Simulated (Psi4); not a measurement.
# r2SCAN/aug-cc-pVDZ run of C2H2O (SMILES C=C=O)

Aim: the vertical ionisation energy of C2H2O at r2SCAN/aug-cc-pVDZ, from 2 runs. 

The results are computed with Psi4 1.11.

3 further runs of the same task are left out: 2 that didn't finish, 1 set aside as unsound or not needed.

**Measured values to compare with.**

From NIST CCCBDB, for the gas: dipole moment 1.42 D.

The results are compared with them further down.

### 1 The system as given

The species is C2H2O (5 atoms), meant as a singlet with charge 0. As SMILES, `C=C=O`. The coordinates come from a PBE0-D4/def2-TZVP relaxation.

Bond lengths: C1–C2 1.307 Å, C2–O3 1.156 Å, C1–H4 1.080 Å, C1–H5 1.080 Å. Angles: C1–C2–O3 180.0°, C2–C1–H4 119.5°, C2–C1–H5 119.5°, H4–C1–H5 121.1°.

### 2 The energy at r2SCAN/aug-cc-pVDZ

job.in

```
memory 1.6 GB

molecule {
  C     -0.68370291     0.52723359    -0.51154886
  C      1.01157039    -0.81220429     0.68502572
  O      2.51144602    -1.99744051     1.74365030
  H     -2.27541923    -0.41063749    -1.37779932
  H     -0.46959694     2.55377588    -0.61756250
  units au
  symmetry c1
  no_reorient
  no_com
}

set globals {
  basis                aug-cc-pVDZ
  reference            rks
  puream               true
  e_convergence        1e-09
  d_convergence        1e-08
  scf_type             pk
  dft_radial_points    99
  dft_spherical_points 590
}

energy('r2scan')
print_variables()
```

On the command line:

```sh
$ psi4 -i job.in -o job.out -n 1
```

job.out:

```text
[...]
  Running in c1 symmetry.
[...]
  Nuclear repulsion =   58.789494032139807
[...]
  Multiplicity = 1
[...]
  Nalpha       = 11
  Nbeta        = 11
[...]
    Number of basis functions: 87
[...]
   @RKS iter   1:  -152.27041267537049   -2.72182e-01   8.35585e-03 DIIS/ADIIS
[...]
   @RKS iter  11:  -152.53850847463823   -1.33582e-12   1.16572e-09 DIIS
[...]
    Orbital Energies [Eh]
    ---------------------
    Doubly Occupied:
       1A    -19.041880     2A    -10.173526     3A    -10.057597
       4A     -1.094123     5A     -0.750642     6A     -0.512465
       7A     -0.461554     8A     -0.458186     9A     -0.423899
      10A     -0.382817    11A     -0.224487
[...]
  @RKS Final Energy:  -152.53850847463823
   => Energetics <=
    Nuclear Repulsion Energy =             58.7894940321398067
    One-Electron Energy =                -322.4526297714507450
    Two-Electron Energy =                 131.1569909919635109
    DFT Exchange-Correlation Energy =     -20.0323637272908250
    Empirical Dispersion Energy =           0.0000000000000000
    VV10 Nonlocal Energy =                  0.0000000000000000
    Total Energy =                       -152.5385084746382347
[...]
 Multipole Moments:
 ------------------------------------------------------------------------------------
     Multipole            Electronic (a.u.)      Nuclear  (a.u.)        Total (a.u.)
 ------------------------------------------------------------------------------------
 L = 1.  Multiply by 2.5417464519 to convert [e a0] to [Debye]
 Dipole X            :        -19.7062953           19.3137569           -0.3925384
 Dipole Y            :         15.8564020          -15.5462099            0.3101921
 Dipole Z            :        -13.2717385           12.9947017           -0.2770368
 Magnitude           :                                                    0.5718872
[...]
```

It took 49 s on 1 thread of AMD EPYC 7R43 (Zen 3), shared host; peak memory 0.9 GiB.

### 3 The doublet cation: energy and forces at U-r2SCAN/aug-cc-pVDZ

job.py

```python
import psi4

psi4.set_memory('1600 MB')
psi4.set_num_threads(1)
psi4.set_output_file('run.log', False)

molecule = psi4.geometry("""
1 2
C     -0.361800     0.279000    -0.270700
C      0.535300    -0.429800     0.362500
O      1.329000    -1.057000     0.922700
H     -1.204100    -0.217300    -0.729100
H     -0.248500     1.351400    -0.326800
units angstrom
symmetry c1
no_reorient
no_com
""")

psi4.set_options({
    'basis': 'aug-cc-pVDZ',
    'reference': 'uks',
    'puream': True,
    'e_convergence': 1e-09,
    'd_convergence': 1e-08,
    'scf_type': 'pk',
    'dft_radial_points': 99,
    'dft_spherical_points': 590,
    'maxiter': 200,
})

E, wfn = psi4.gradient("r2scan", return_wfn=True)
psi4.oeprop(wfn, "QUADRUPOLE", "LOWDIN_CHARGES", "MULLIKEN_CHARGES")
print('gradient / Eh bohr^-1')
print(E.np.round(6))
print(f'energy = {wfn.energy():.10f} Eh')
```

On the command line:

```sh
$ python job.py
```

run.log, cut to the lines that bear on the results:

```text
[...]
  Running in c1 symmetry.
[...]
  Nuclear repulsion =   58.789494011643441
[...]
  Multiplicity = 2
[...]
  Nalpha       = 11
  Nbeta        = 10
[...]
    Number of basis functions: 87
[...]
   @UKS iter   1:  -152.09044979112994   -9.22186e-02   4.98923e-03 DIIS/ADIIS
[...]
   @UKS iter  13:  -152.18485339998415   -1.16529e-12   2.23732e-09 DIIS
[...]
   @S^2 Observed:                7.607214896E-01
[...]
  @UKS Final Energy:  -152.18485339998415
   => Energetics <=
    Nuclear Repulsion Energy =             58.7894940116434412
    One-Electron Energy =                -315.4980532475402129
    Two-Electron Energy =                 124.2332100654941485
    DFT Exchange-Correlation Energy =     -19.7095042295815510
    Empirical Dispersion Energy =           0.0000000000000000
    VV10 Nonlocal Energy =                  0.0000000000000000
    Total Energy =                       -152.1848533999841493
[...]
  -Total Gradient:
     Atom            X                  Y                   Z
    ------   -----------------  -----------------  -----------------
       1        0.041144874336    -0.032560170784     0.029044153437
       2       -0.078382283099     0.061950500579    -0.055323204658
       3        0.027257244802    -0.021545521435     0.019238114294
       4        0.010478972038     0.004968070052     0.005845279276
       5       -0.000409061354    -0.012883703318     0.001258942628
[...]
 Multipole Moments:
 ------------------------------------------------------------------------------------
     Multipole            Electronic (a.u.)      Nuclear  (a.u.)        Total (a.u.)
 ------------------------------------------------------------------------------------
 L = 1.  Multiply by 2.5417464519 to convert [e a0] to [Debye]
 Dipole X            :        -19.3712800           19.3137569           -0.0575231
 Dipole Y            :         15.5787452          -15.5462099            0.0325353
 Dipole Z            :        -13.0642578           12.9947017           -0.0695561
 Magnitude           :                                                    0.0959453
 L = 2.  Multiply by 1.3450342976 to convert [e a0^2] to [Debye ang]
 Quadrupole XX       :        -73.6411865           64.8012889           -8.8398976
 Quadrupole XY       :         46.9585396          -47.4890229           -0.5304833
[...]
  Mulliken Charges: (a.u.)
   Center  Symbol    Alpha    Beta     Spin     Total
[...]
```

The script printed:

```text
gradient / Eh bohr^-1
[[ 0.041145 -0.03256   0.029044]
 [-0.078382  0.061951 -0.055323]
 [ 0.027257 -0.021546  0.019238]
 [ 0.010479  0.004968  0.005845]
 [-0.000409 -0.012884  0.001259]]
energy = -152.1848534000 Eh
```

It took 1.8 min on 1 thread of AMD EPYC 7R43 (Zen 3), shared host; peak memory 0.92 GiB.

### 4 Results

Level: r2SCAN/aug-cc-pVDZ.

| quantity | value |
| --- | --- |
| singlet C2H2O: total energy | -152.53851 Eh |
| singlet C2H2O: dipole moment | 1.45 D |
| singlet C2H2O: HOMO energy | -6.11 eV |
| singlet C2H2O: LUMO energy | -1.82 eV |
| singlet C2H2O: HOMO–LUMO gap | 4.29 eV |
| doublet cation: total energy | -152.18485 Eh |
| doublet cation: HOMO energy (highest over α and β) | -15.76 eV |
| doublet cation: LUMO energy (lowest over α and β) | -13.09 eV |
| doublet cation: ⟨S²⟩ | 0.761 |
| doublet cation: largest force on an atom | 5.873 eV/Å |
| vertical ionisation energy (to the doublet cation) | 9.623 eV |

**Reading.** Removing an electron at fixed nuclei costs 9.62 eV (929 kJ/mol). The negative HOMO energy of the first species, 6.11 eV, lies 3.51 eV below that difference. At r2SCAN/aug-cc-pVDZ: The measured dipole moment is 1.42 D (NIST CCCBDB); the computed value is 0.03 D (2.4 %) too high.
